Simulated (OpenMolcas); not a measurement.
**SF4 (sulfur tetrafluoride): r2SCANh/def2-TZVP (RICD fitting)**

Aim: the vertical singlet–triplet gap of SF4 (sulfur tetrafluoride) at r2SCANh/def2-TZVP (RICD fitting), from 2 runs. 

Program for the calculation: OpenMolcas 26.06.

**The experiment to reproduce.**

From NIST CCCBDB, for the gas: dipole moment 0.63 D.

The results are compared with them further down.

## (1) The system as given

The species is SF4 (5 atoms), meant as a singlet with charge 0. SMILES: `FS(F)(F)F`. Geometry: relaxed at PBE0-D4/def2-TZVP.

Bond lengths: F1–S2 1.553 Å, S2–F3 1.649 Å, S2–F4 1.649 Å, S2–F5 1.553 Å. Angles: F1–S2–F3 87.6°, F1–S2–F4 87.6°, F1–S2–F5 101.3°, F3–S2–F4 172.5°, F3–S2–F5 87.6°, F4–S2–F5 87.6°.

## (2) A single-point energy at r2SCANh/def2-TZVP (RICD fitting)

File input.xyz:

```xyz
5

F     -0.561200    -0.228000     1.172800
S      0.064000    -0.357400    -0.243000
F      1.536700    -0.462000     0.491400
F     -1.440100    -0.077300    -0.858200
F      0.400600     1.124600    -0.563100
```

File job.input:

```
>>> EXPORT MOLCAS_PRINT=2

&gateway
 baslib=$CurrDir
 coord=input.xyz
 basis=def2-TZVP
 group=NoSym
 ricd

&seward

&scf
 ksdft=HYB_MGGA_XC_R2SCANH
 prorbitals=1 1
```

The basis set def2-TZVP is read from a file made from the Basis Set Exchange's data (not shown).

Launch:

```bash
$ export MOLCAS_MEM=1860
$ pymolcas job.input > job.log
```

Output:

```text
--- Start Module: gateway ---
[...]
--- Stop Module: gateway /rc=_RC_ALL_IS_WELL_ ---
--- Start Module: seward ---
[...]
      Basis functions          161
--- Stop Module: seward /rc=_RC_ALL_IS_WELL_ ---
[...]
--- Start Module: scf ---
[...]
       Convergence after  12 Iterations
[...]
::    Total KS-DFT energy                            -797.5041336338
[...]
      Total spin, S                                     0.0000000000
[...]
      Total electronic charge=   52.000000
      Total            charge=   -0.000000
[...]
      Dipole Moment (debye):
      Origin of the operator (angstrom)=    0.0077   -0.0430   -0.0292
                   X=  8.2754E-02               Y= -4.6055E-01               Z= -3.1287E-01           Total=  5.6289E-01
      Quadrupole Moment (debye*angstrom):
[...]
--- Stop Module: scf /rc=_RC_ALL_IS_WELL_ ---
[...]
```

Run time: 23 s. Hardware: 1 thread of Arm Neoverse V2, shared host; peak memory 0.14 GiB.

## (3) The triplet

input.xyz is that of step 2.

File job.inp:

```
&GATEWAY
 BasLib = $CurrDir
 Coord = input.xyz
 Basis = def2-TZVP
 Group = NoSym
 RICD

&SEWARD

&SCF
 UHF
 Spin = 3
 KSDFT = HYB_MGGA_XC_R2SCANH
 PrOrbitals = 1 1
```

The basis set def2-TZVP is read from a file made from the Basis Set Exchange's data (not shown).

Launch:

```bash
$ export MOLCAS_MEM=1860
$ pymolcas job.inp > job.log
```

Output:

```text
--- Start Module: gateway ---
[...]
--- Stop Module: gateway /rc=_RC_ALL_IS_WELL_ ---
--- Start Module: seward ---
[...]
      Basis functions          161
--- Stop Module: seward /rc=_RC_ALL_IS_WELL_ ---
[...]
--- Start Module: scf ---
[...]
       Convergence after  16 Iterations
[...]
::    Total KS-DFT energy                            -797.3371942405
[...]
      Total spin, S                                     1.0025900135
[...]
      Total electronic charge=   52.000000
      Total            charge=   -0.000000
[...]
      Dipole Moment (debye):
      Origin of the operator (angstrom)=    0.0077   -0.0430   -0.0292
                   X=  1.2189E-01               Y= -6.7954E-01               Z= -4.6181E-01           Total=  8.3060E-01
      Quadrupole Moment (debye*angstrom):
[...]
--- Stop Module: scf /rc=_RC_ALL_IS_WELL_ ---
[...]
```

Run time: 50 s. Hardware: 1 thread of Arm Neoverse V2, shared host; peak memory 0.14 GiB.

## (4) Outcome

At r2SCANh/def2-TZVP (RICD fitting):

```
                                        quantity          value
                           singlet: total energy  -797.50413 Eh
                          singlet: dipole moment         0.56 D
                            singlet: HOMO energy       -9.13 eV
                            singlet: LUMO energy       -2.43 eV
                          singlet: HOMO–LUMO gap        6.71 eV
                           triplet: total energy  -797.33719 Eh
                          triplet: dipole moment         0.83 D
     triplet: HOMO energy (highest over α and β)       -4.65 eV
                                   triplet: ⟨S²⟩          2.008
vertical energy of the triplet above the singlet       4.543 eV
```

This program's gradients are faulty for this kind of reference, so any forces in the log (triplet) can't be trusted; the energy can. At this shape the triplet lies 4.54 eV (438 kJ/mol) above the singlet. Mulliken charges (singlet) run from -0.27 on F3 to +0.83 on S2. At r2SCANh/def2-TZVP: The measured dipole moment is 0.63 D (NIST CCCBDB); the computed value is 0.07 D (11 %) too low. Mulliken charges (triplet) run from -0.18 on F4 to +0.65 on S2; they depend strongly on the basis.
